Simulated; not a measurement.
Results of LDA (plane waves, PAW) for cubic perovskite KTaO3.

Numerical settings: plane-wave cutoff 520 eV, 8×8×8 k mesh, Fermi–Dirac smearing 0.01 eV, scalar-relativistic PAW data made under PBE.

The volume scan:

```json
[
 {"V (Å³/atom)": "11.605", "E − E_lowest (meV/atom)": "33.80"},
 {"V (Å³/atom)": "11.852", "E − E_lowest (meV/atom)": "14.46"},
 {"V (Å³/atom)": "12.099", "E − E_lowest (meV/atom)": "3.48"},
 {"V (Å³/atom)": "12.346", "E − E_lowest (meV/atom)": "0.00"},
 {"V (Å³/atom)": "12.592", "E − E_lowest (meV/atom)": "3.24"},
 {"V (Å³/atom)": "12.839", "E − E_lowest (meV/atom)": "12.51"},
 {"V (Å³/atom)": "13.086", "E − E_lowest (meV/atom)": "27.18"}
]
```

### Question
Estimate the bulk modulus and its pressure derivative from these points.

### Answer
V0 = 12.346 Å³/atom, B0 = 218 GPa, B′ = 4.4 (fit to the energies at full precision).

Measured, for comparison: bulk modulus 220 GPa (temperature not stated, no zero-point or thermal correction; as tabulated in Tinte et al. (1998), arXiv:cond-mat/9809379). Computed less measured: bulk modulus -0.9 %.

Note: the relaxation could not lower the start's symmetry, so the cell can be a saddle point above a distorted one.

Spin–orbit coupling is not included.

Computed values are for the static lattice.

It cost roughly 26 core-seconds of CPU time.
